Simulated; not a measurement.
# SiH2F2: geometry and frequencies at several levels, part 1 of 2

Wanted for SiH2F2: geometry and frequencies at several levels.

Program: an electronic-structure code. Level of theory: the levels named in each step. These are calculated values, not measurements.

**Measured values to compare with.**

From NIST CCCBDB Release 22 (SRD 101), experimental dipoles, for the gas of F2H2Si: dipole moment 1.54 D.

The runs below are set against these values where they give the same quantity.

### 1 The starting structure

Bond lengths: F1–Si2 1.594 Å, Si2–F3 1.594 Å, Si2–H4 1.443 Å, Si2–H5 1.443 Å. Angles: F1–Si2–F3 103.0°, F1–Si2–H4 107.9°, F1–Si2–H5 107.9°, F3–Si2–H4 107.9°, F3–Si2–H5 107.9°, H4–Si2–H5 120.7°.

As a file:

```xyz
5

F    -1.2269   -0.5099   -0.0452
Si   -0.0221    0.5276    0.0706
F     1.2651   -0.4010   -0.0768
H    -0.0286    1.0689    1.4080
H    -0.0750    1.3997   -1.0775
```

### 2 A rough first relaxation, PBE-D4/def2-SVP

This run stands in another session on the same molecule. It ended at:

```xyz
5

F    -1.2935   -0.5290   -0.0463
Si   -0.0200    0.4770    0.0638
F     1.3332   -0.4142   -0.0799
H    -0.0304    1.1099    1.4171
H    -0.0767    1.4416   -1.0756
```

### 3 Relaxation, HF/STO-3G

The input, input.yaml:

```yaml
crystal:
  periodic: [false, false, false]
  atoms:
    - { symbol: F, position_ang: [-1.29353404, -0.52895569, -0.04634832] }
    - { symbol: Si, position_ang: [-0.02001824, 0.47698942, 0.06384797] }
    - { symbol: F, position_ang: [1.33315586, -0.41417, -0.07990858] }
    - { symbol: H, position_ang: [-0.03038385, 1.10985226, 1.41714066] }
    - { symbol: H, position_ang: [-0.07672973, 1.44159401, -1.07560173] }
basis:
  gaussian: { orbitals: STO-3G }
hamiltonian:
  xc: hf
relax:
  f_tol: 0.002
  max_steps: 150
```

Run with:

```
dft run input.yaml --threads 2 --pin off --max-ram 5120MiB --backend cpu --events-out ev --progress --plain --runs-dir out
```

Output (excerpt; [...] marks lines left out):

```text
Warning: RAYON_NUM_THREADS=2 ignored (pool sized by the plan → 2); use --threads N
[...]
Functional definition: HF
[...]
290 factors; integrals over basis functions are off by at most 6.0e-6 eV
[...]
mean field -13139.46362105 eV, -482.8663818254 hartree, gradient 2.9e-5 eV, S^2 0.000000; 0 other end points of the search recorded, 0 dependent functions left out
[...]
reference -13139.46362105 eV, -482.8663818254 hartree; 17, 17 occupied and 4, 4 virtual orbitals, 290 factors
relax step   1: F+E_penalty+E_count = -13139.46362105 eV  Δ(F+E_penalty+E_count) = +0.000e0 eV  max|allowed force component| = 1.770e0 eV/Å  Δτ_max = 0.0000 Å  (26 SCF iters, accepted)
[...]
relax step   6: F+E_penalty+E_count = -13139.62589536 eV  Δ(F+E_penalty+E_count) = -1.322e-5 eV  max|allowed force component| = 2.107e-3 eV/Å  Δτ_max = 0.0010 Å  (23 SCF iters, accepted)
[...]
relax step   7: F+E_penalty+E_count = -13139.62589541 eV  Δ(F+E_penalty+E_count) = -5.096e-8 eV  max|allowed force component| = 2.396e-4 eV/Å  Δτ_max = 0.0000 Å  (23 SCF iters, accepted)
290 factors; integrals over basis functions are off by at most 6.1e-6 eV
[...]
mean field -13139.62589541 eV, -482.8723452979 hartree, gradient 6.0e-6 eV, S^2 0.000000; 1 other end points of the search recorded, 0 dependent functions left out
[...]
reference -13139.62589541 eV, -482.8723452979 hartree; 17, 17 occupied and 4, 4 virtual orbitals, 290 factors
Total energy: -13139.62589541 eV, -482.8723452979 hartree
Atom 0 at    -1.266890    -0.532751    -0.047349 Å, force    -0.000087    -0.000051    -0.000005 eV/Å
Atom 1 at    -0.020143     0.479950     0.064244 Å, force     0.000010    -0.000240    -0.000032 eV/Å
Atom 2 at     1.306928    -0.420276    -0.080233 Å, force     0.000091    -0.000043    -0.000007 eV/Å
Atom 3 at    -0.032113     1.124655     1.332448 Å, force    -0.000005     0.000152     0.000133 eV/Å
Atom 4 at    -0.075292     1.433731    -0.989980 Å, force    -0.000009     0.000181    -0.000089 eV/Å
Dipole moment:    -0.011394     0.271360     0.036325 e Å
```

Run time: 1.9 s. Hardware: 2 threads of Intel Xeon Platinum 8259CL at 2.50GHz (Skylake/Cascade Lake), shared host; peak memory 0.1 GiB.

Relaxation path:

| step | energy from step 1 (eV) | largest force component (eV/Å) |
| --- | --- | --- |
| 1 | 0.0000 | 1.7698 |
| 2 | -0.1550 | 0.3450 |
| 3 | -0.1613 | 0.1574 |
| 4 | -0.1622 | 0.0174 |
| 5 | -0.1623 | 0.0221 |
| 6 | -0.1623 | 0.0021 |
| 7 | -0.1623 | 0.0002 |

Step 1 is the start.

Before: Bond lengths: F1–Si2 1.627 Å, Si2–F3 1.627 Å, Si2–H4 1.494 Å, Si2–H5 1.494 Å. Angles: F1–Si2–F3 107.8°, F1–Si2–H4 108.5°, F1–Si2–H5 108.5°, F3–Si2–H4 108.5°, F3–Si2–H5 108.5°, H4–Si2–H5 114.7°.

After: Bond lengths: F1–Si2 1.610 Å, Si2–F3 1.610 Å, Si2–H4 1.423 Å, Si2–H5 1.423 Å. Angles: F1–Si2–F3 106.3°, F1–Si2–H4 109.9°, F1–Si2–H5 109.9°, F3–Si2–H4 109.9°, F3–Si2–H5 109.9°, H4–Si2–H5 110.9°.

### 4 Frequencies, HF/STO-3G

The input, input.yaml:

```yaml
crystal:
  periodic: [false, false, false]
  atoms:
    - { symbol: F, position_ang: [-1.26689003, -0.53275083, -0.04734874] }
    - { symbol: Si, position_ang: [-0.02014256, 0.47995042, 0.06424432] }
    - { symbol: F, position_ang: [1.3069276, -0.42027567, -0.08023348] }
    - { symbol: H, position_ang: [-0.03211284, 1.12465517, 1.33244754] }
    - { symbol: H, position_ang: [-0.07529217, 1.4337309, -0.98997965] }
basis:
  gaussian: { orbitals: STO-3G }
hamiltonian:
  xc: hf
phonons: {}
```

Run with:

```
dft run input.yaml --threads 2 --pin off --max-ram 5120MiB --backend cpu --events-out ev --progress --plain --runs-dir out
```

Output (excerpt; [...] marks lines left out):

```text
Warning: RAYON_NUM_THREADS=2 ignored (pool sized by the plan → 2); use --threads N
[...]
[... 1 set-up line as earlier in the session ...]
[...]
292 factors; integrals over basis functions are off by at most 5.6e-6 eV
[...]
mean field -13139.62590422 eV, -482.8723456216 hartree, gradient 2.9e-5 eV, S^2 0.000000; 0 other end points of the search recorded, 0 dependent functions left out
[...]
reference -13139.62590422 eV, -482.8723456216 hartree; 17, 17 occupied and 4, 4 virtual orbitals, 292 factors
[...]
292 factors; integrals over basis functions are off by at most 5.6e-6 eV
[...]
mean field -13139.62584749 eV, -482.8723435368 hartree, gradient 7.4e-7 eV, S^2 0.000000; 0 other end points of the search recorded, 0 dependent functions left out
[...]
reference -13139.62584749 eV, -482.8723435368 hartree; 17, 17 occupied and 4, 4 virtual orbitals, 292 factors
[...]
292 factors; integrals over basis functions are off by at most 5.6e-6 eV
[...]
292 factors; integrals over basis functions are off by at most 5.6e-6 eV
mean field -13139.62586052 eV, -482.8723440157 hartree, gradient 7.4e-7 eV, S^2 0.000000; 0 other end points of the search recorded, 0 dependent functions left out
[...]
reference -13139.62586052 eV, -482.8723440157 hartree; 17, 17 occupied and 4, 4 virtual orbitals, 292 factors
Total energy: -13139.62590422 eV, -482.8723456216 hartree
Atom 0 at    -1.266890    -0.532751    -0.047349 Å, force    -0.000087    -0.000045    -0.000004 eV/Å
Atom 1 at    -0.020143     0.479950     0.064244 Å, force     0.000010    -0.000228    -0.000031 eV/Å
Atom 2 at     1.306928    -0.420276    -0.080233 Å, force     0.000091    -0.000038    -0.000007 eV/Å
Atom 3 at    -0.032113     1.124655     1.332448 Å, force    -0.000005     0.000143     0.000117 eV/Å
Atom 4 at    -0.075292     1.433731    -0.989980 Å, force    -0.000008     0.000169    -0.000076 eV/Å
Dipole moment:    -0.011394     0.271359     0.036325 e Å
Vibrations: 337.75 779.15 903.26 915.02 1000.80 1159.83 1230.59 2867.93 2900.94 cm⁻¹, zero-point energy 0.749811 eV
```

Run time: 1.9 s. Hardware: 2 threads of Intel Xeon Platinum 8259CL at 2.50GHz (Skylake/Cascade Lake), shared host; peak memory 0.089 GiB.

Harmonic frequencies (cm⁻¹; negative: imaginary): 338, 779, 903, 915, 1001, 1160, 1231, 2868, 2901.

### 5 Relaxation, HF/6-31G*

The input, input.yaml:

```yaml
crystal:
  periodic: [false, false, false]
  atoms:
    - { symbol: F, position_ang: [-1.29353404, -0.52895569, -0.04634832] }
    - { symbol: Si, position_ang: [-0.02001824, 0.47698942, 0.06384797] }
    - { symbol: F, position_ang: [1.33315586, -0.41417, -0.07990858] }
    - { symbol: H, position_ang: [-0.03038385, 1.10985226, 1.41714066] }
    - { symbol: H, position_ang: [-0.07672973, 1.44159401, -1.07560173] }
basis:
  gaussian: { orbitals: "6-31G*" }
hamiltonian:
  xc: hf
relax:
  f_tol: 0.002
  max_steps: 150
```

Run with:

```
dft run input.yaml --threads 2 --pin off --max-ram 5120MiB --backend cpu --events-out ev --progress --plain --runs-dir out
```

Output (excerpt; [...] marks lines left out):

```text
Warning: RAYON_NUM_THREADS=2 ignored (pool sized by the plan → 2); use --threads N
[...]
[... 1 set-up line as earlier in the session ...]
[...]
516 factors; integrals over basis functions are off by at most 4.7e-4 eV
[...]
mean field -13308.48741738 eV, -489.0778917718 hartree, gradient 1.8e-5 eV, S^2 0.000000; 0 other end points of the search recorded, 0 dependent functions left out
[...]
reference -13308.48741738 eV, -489.0778917718 hartree; 17, 17 occupied and 36, 36 virtual orbitals, 516 factors
relax step   1: F+E_penalty+E_count = -13308.48741738 eV  Δ(F+E_penalty+E_count) = +0.000e0 eV  max|allowed force component| = 1.461e0 eV/Å  Δτ_max = 0.0000 Å  (29 SCF iters, accepted)
[...]
relax step   4: F+E_penalty+E_count = -13308.59388508 eV  Δ(F+E_penalty+E_count) = -1.563e-4 eV  max|allowed force component| = 4.052e-3 eV/Å  Δτ_max = 0.0029 Å  (22 SCF iters, accepted)
[...]
relax step   5: F+E_penalty+E_count = -13308.59388665 eV  Δ(F+E_penalty+E_count) = -1.570e-6 eV  max|allowed force component| = 1.963e-3 eV/Å  Δτ_max = 0.0004 Å  (18 SCF iters, accepted)
516 factors; integrals over basis functions are off by at most 4.2e-4 eV
mean field -13308.59388665 eV, -489.0818044453 hartree, gradient 2.5e-5 eV, S^2 0.000000; 1 other end points of the search recorded, 0 dependent functions left out
[...]
reference -13308.59388665 eV, -489.0818044453 hartree; 17, 17 occupied and 36, 36 virtual orbitals, 516 factors
Total energy: -13308.59388665 eV, -489.0818044453 hartree
Atom 0 at    -1.254990    -0.511487    -0.044740 Å, force    -0.000407     0.001078     0.000151 eV/Å
Atom 1 at    -0.019702     0.469467     0.062841 Å, force     0.000082    -0.001963    -0.000263 eV/Å
Atom 2 at     1.293289    -0.400128    -0.077299 Å, force     0.000315     0.001110     0.000142 eV/Å
Atom 3 at    -0.030539     1.102576     1.380083 Å, force     0.000004    -0.000107    -0.000054 eV/Å
Atom 4 at    -0.075567     1.424882    -1.041756 Å, force     0.000005    -0.000117     0.000024 eV/Å
Dipole moment:    -0.014796     0.352375     0.047170 e Å
```

Run time: 2.8 s. Hardware: 2 threads of Intel Xeon Platinum 8259CL at 2.50GHz (Skylake/Cascade Lake), shared host; peak memory 0.12 GiB.

Relaxation path:

```csv
step,energy from step 1 (eV),largest force component (eV/Å)
1,0.0000,1.4605
2,-0.0831,1.0150
3,-0.1063,0.0471
4,-0.1065,0.0041
5,-0.1065,0.0020
```

Step 1 is the start.

Before: Bond lengths: F1–Si2 1.627 Å, Si2–F3 1.627 Å, Si2–H4 1.494 Å, Si2–H5 1.494 Å. Angles: F1–Si2–F3 107.8°, F1–Si2–H4 108.5°, F1–Si2–H5 108.5°, F3–Si2–H4 108.5°, F3–Si2–H5 108.5°, H4–Si2–H5 114.7°.

After: Bond lengths: F1–Si2 1.581 Å, Si2–F3 1.581 Å, Si2–H4 1.462 Å, Si2–H5 1.462 Å. Angles: F1–Si2–F3 107.6°, F1–Si2–H4 108.9°, F1–Si2–H5 108.9°, F3–Si2–H4 108.9°, F3–Si2–H5 108.9°, H4–Si2–H5 113.4°.

### 6 Frequencies, HF/6-31G*

The input, input.yaml:

```yaml
crystal:
  periodic: [false, false, false]
  atoms:
    - { symbol: F, position_ang: [-1.25499, -0.511487, -0.04474011] }
    - { symbol: Si, position_ang: [-0.01970237, 0.4694671, 0.06284095] }
    - { symbol: F, position_ang: [1.29328871, -0.40012789, -0.07729855] }
    - { symbol: H, position_ang: [-0.03053936, 1.102576, 1.38008329] }
    - { symbol: H, position_ang: [-0.07556698, 1.42488179, -1.04175559] }
basis:
  gaussian: { orbitals: "6-31G*" }
hamiltonian:
  xc: hf
phonons: {}
```

Run with:

```
dft run input.yaml --threads 2 --pin off --max-ram 5120MiB --backend cpu --events-out ev --progress --plain --runs-dir out
```

Output (excerpt; [...] marks lines left out):

```text
Warning: RAYON_NUM_THREADS=2 ignored (pool sized by the plan → 2); use --threads N
[...]
[... 1 set-up line as earlier in the session ...]
[...]
516 factors; integrals over basis functions are off by at most 4.2e-4 eV
[...]
mean field -13308.59388650 eV, -489.0818044398 hartree, gradient 2.5e-5 eV, S^2 0.000000; 0 other end points of the search recorded, 0 dependent functions left out
[...]
reference -13308.59388650 eV, -489.0818044398 hartree; 17, 17 occupied and 36, 36 virtual orbitals, 516 factors
[...]
516 factors; integrals over basis functions are off by at most 4.1e-4 eV
[...]
mean field -13308.59383359 eV, -489.0818024955 hartree, gradient 2.0e-6 eV, S^2 0.000000; 0 other end points of the search recorded, 0 dependent functions left out
[...]
reference -13308.59383359 eV, -489.0818024955 hartree; 17, 17 occupied and 36, 36 virtual orbitals, 516 factors
[...]
516 factors; integrals over basis functions are off by at most 4.2e-4 eV
[...]
516 factors; integrals over basis functions are off by at most 4.2e-4 eV
mean field -13308.59385302 eV, -489.0818032095 hartree, gradient 7.2e-7 eV, S^2 0.000000; 0 other end points of the search recorded, 0 dependent functions left out
[...]
reference -13308.59385302 eV, -489.0818032095 hartree; 17, 17 occupied and 36, 36 virtual orbitals, 516 factors
Total energy: -13308.59388650 eV, -489.0818044398 hartree
Atom 0 at    -1.254990    -0.511487    -0.044740 Å, force    -0.000404     0.001079     0.000151 eV/Å
Atom 1 at    -0.019702     0.469467     0.062841 Å, force     0.000083    -0.001965    -0.000263 eV/Å
Atom 2 at     1.293289    -0.400128    -0.077299 Å, force     0.000312     0.001110     0.000142 eV/Å
Atom 3 at    -0.030539     1.102576     1.380083 Å, force     0.000004    -0.000107    -0.000054 eV/Å
Atom 4 at    -0.075567     1.424882    -1.041756 Å, force     0.000005    -0.000117     0.000024 eV/Å
Dipole moment:    -0.014796     0.352375     0.047170 e Å
Vibrations: 342.08 780.48 808.76 931.62 982.32 1083.32 1091.84 2478.72 2479.63 cm⁻¹, zero-point energy 0.680597 eV
```

Wall time 3.9 s (2 threads of Intel Xeon Platinum 8259CL at 2.50GHz (Skylake/Cascade Lake), shared host); peak memory 0.11 GiB.

Harmonic frequencies (cm⁻¹; negative: imaginary): 342, 780, 809, 932, 982, 1083, 1092, 2479, 2480.

### 7 Relaxation, LDA/def2-SVP

The input, input.yaml:

```yaml
crystal:
  periodic: [false, false, false]
  atoms:
    - { symbol: F, position_ang: [-1.29353404, -0.52895569, -0.04634832] }
    - { symbol: Si, position_ang: [-0.02001824, 0.47698942, 0.06384797] }
    - { symbol: F, position_ang: [1.33315586, -0.41417, -0.07990858] }
    - { symbol: H, position_ang: [-0.03038385, 1.10985226, 1.41714066] }
    - { symbol: H, position_ang: [-0.07672973, 1.44159401, -1.07560173] }
basis:
  gaussian: { orbitals: def2-SVP }
hamiltonian:
  xc: lda
relax:
  f_tol: 0.002
  max_steps: 150
```

Run with:

```
dft run input.yaml --threads 2 --pin off --max-ram 5120MiB --backend cpu --events-out ev --progress --plain --runs-dir out
```

Output (excerpt; [...] marks lines left out):

```text
Warning: RAYON_NUM_THREADS=2 ignored (pool sized by the plan → 2); use --threads N
[...]
Functional definition: SPW92
[...]
608 factors; their error is unknown
[...]
mean field -13273.26969301 eV, -487.7836642726 hartree, gradient 5.8e-5 eV, S^2 0.000000; 0 other end points of the search recorded, 0 dependent functions left out
[...]
reference -13273.26971667 eV, -487.7836651422 hartree; 17, 17 occupied and 39, 39 virtual orbitals, 608 factors
relax step   1: F+E_penalty+E_count = -13273.26969301 eV  Δ(F+E_penalty+E_count) = +0.000e0 eV  max|allowed force component| = 6.447e-1 eV/Å  Δτ_max = 0.0000 Å  (22 SCF iters, accepted)
[...]
relax step   3: F+E_penalty+E_count = -13273.28103322 eV  Δ(F+E_penalty+E_count) = -3.470e-3 eV  max|allowed force component| = 6.628e-3 eV/Å  Δτ_max = 0.0089 Å  (26 SCF iters, accepted)
[...]
relax step   4: F+E_penalty+E_count = -13273.28103892 eV  Δ(F+E_penalty+E_count) = -5.696e-6 eV  max|allowed force component| = 1.224e-3 eV/Å  Δτ_max = 0.0007 Å  (17 SCF iters, accepted)
608 factors; their error is unknown
mean field -13273.28103892 eV, -487.7840812272 hartree, gradient 1.9e-5 eV, S^2 0.000000; 1 other end points of the search recorded, 0 dependent functions left out
[...]
reference -13273.28106280 eV, -487.7840821047 hartree; 17, 17 occupied and 39, 39 virtual orbitals, 608 factors
Total energy: -13273.28106280 eV, -487.7840821047 hartree
Atom 0 at    -1.277265    -0.522402    -0.045779 Å, force    -0.000056    -0.000074    -0.000009 eV/Å
Atom 1 at    -0.019966     0.475738     0.063680 Å, force     0.000051    -0.001224    -0.000164 eV/Å
Atom 2 at     1.316397    -0.409060    -0.078917 Å, force     0.000062    -0.000069    -0.000010 eV/Å
Atom 3 at    -0.030091     1.104113     1.420453 Å, force    -0.000019     0.000616     0.000598 eV/Å
Atom 4 at    -0.076586     1.436921    -1.080308 Å, force    -0.000038     0.000751    -0.000415 eV/Å
Dipole moment:    -0.012563     0.299182     0.040050 e Å
```

Wall time 2 s (2 threads of Intel Xeon Platinum 8259CL at 2.50GHz (Skylake/Cascade Lake), shared host); peak memory 0.12 GiB.

Step by step:

| step | E - E(step 1) (eV) | largest force component (eV/Å) |
| --- | --- | --- |
| 1 | 0.0000 | 0.6447 |
| 2 | -0.0079 | 0.4041 |
| 3 | -0.0113 | 0.0066 |
| 4 | -0.0113 | 0.0012 |

Step 1 is the start.

Before: Bond lengths: F1–Si2 1.627 Å, Si2–F3 1.627 Å, Si2–H4 1.494 Å, Si2–H5 1.494 Å. Angles: F1–Si2–F3 107.8°, F1–Si2–H4 108.5°, F1–Si2–H5 108.5°, F3–Si2–H4 108.5°, F3–Si2–H5 108.5°, H4–Si2–H5 114.7°.

After: Bond lengths: F1–Si2 1.609 Å, Si2–F3 1.609 Å, Si2–H4 1.495 Å, Si2–H5 1.495 Å. Angles: F1–Si2–F3 107.6°, F1–Si2–H4 108.5°, F1–Si2–H5 108.5°, F3–Si2–H4 108.5°, F3–Si2–H5 108.5°, H4–Si2–H5 115.1°.

### 8 Frequencies, LDA/def2-SVP

The input, input.yaml:

```yaml
crystal:
  periodic: [false, false, false]
  atoms:
    - { symbol: F, position_ang: [-1.27726501, -0.52240208, -0.04577861] }
    - { symbol: Si, position_ang: [-0.01996568, 0.47573771, 0.06368039] }
    - { symbol: F, position_ang: [1.31639707, -0.4090597, -0.07891688] }
    - { symbol: H, position_ang: [-0.03009072, 1.10411263, 1.42045265] }
    - { symbol: H, position_ang: [-0.07658567, 1.43692144, -1.08030755] }
basis:
  gaussian: { orbitals: def2-SVP }
hamiltonian:
  xc: lda
phonons: {}
```

Run with:

```
dft run input.yaml --threads 2 --pin off --max-ram 5120MiB --backend cpu --events-out ev --progress --plain --runs-dir out
```

Output (excerpt; [...] marks lines left out):

```text
Warning: RAYON_NUM_THREADS=2 ignored (pool sized by the plan → 2); use --threads N
[...]
[... 1 set-up line as earlier in the session ...]
[...]
608 factors; their error is unknown
[...]
mean field -13273.28103892 eV, -487.7840812272 hartree, gradient 6.4e-6 eV, S^2 0.000000; 0 other end points of the search recorded, 0 dependent functions left out
[...]
reference -13273.28106280 eV, -487.7840821047 hartree; 17, 17 occupied and 39, 39 virtual orbitals, 608 factors
[...]
608 factors; their error is unknown
[...]
mean field -13273.28099066 eV, -487.7840794538 hartree, gradient 1.5e-6 eV, S^2 0.000000; 0 other end points of the search recorded, 0 dependent functions left out
[...]
reference -13273.28101455 eV, -487.7840803317 hartree; 17, 17 occupied and 39, 39 virtual orbitals, 608 factors
[...]
608 factors; their error is unknown
[...]
608 factors; their error is unknown
mean field -13273.28101105 eV, -487.7840802031 hartree, gradient 2.4e-6 eV, S^2 0.000000; 0 other end points of the search recorded, 0 dependent functions left out
[...]
reference -13273.28103493 eV, -487.7840810805 hartree; 17, 17 occupied and 39, 39 virtual orbitals, 608 factors
Total energy: -13273.28106280 eV, -487.7840821047 hartree
Atom 0 at    -1.277265    -0.522402    -0.045779 Å, force    -0.000056    -0.000074    -0.000009 eV/Å
Atom 1 at    -0.019966     0.475738     0.063680 Å, force     0.000051    -0.001223    -0.000164 eV/Å
Atom 2 at     1.316397    -0.409060    -0.078917 Å, force     0.000062    -0.000069    -0.000010 eV/Å
Atom 3 at    -0.030091     1.104113     1.420453 Å, force    -0.000019     0.000616     0.000599 eV/Å
Atom 4 at    -0.076586     1.436921    -1.080308 Å, force    -0.000038     0.000751    -0.000416 eV/Å
Dipole moment:    -0.012562     0.299182     0.040050 e Å
Vibrations: 302.26 679.93 689.35 860.19 867.90 926.58 1000.76 2211.31 2228.75 cm⁻¹, zero-point energy 0.605477 eV
```

Run time: 3.1 s. Hardware: 2 threads of Intel Xeon Platinum 8259CL at 2.50GHz (Skylake/Cascade Lake), shared host; peak memory 0.11 GiB.

Harmonic frequencies (cm⁻¹; negative: imaginary): 302, 680, 689, 860, 868, 927, 1001, 2211, 2229.

(Continued in part 2 of 2.)
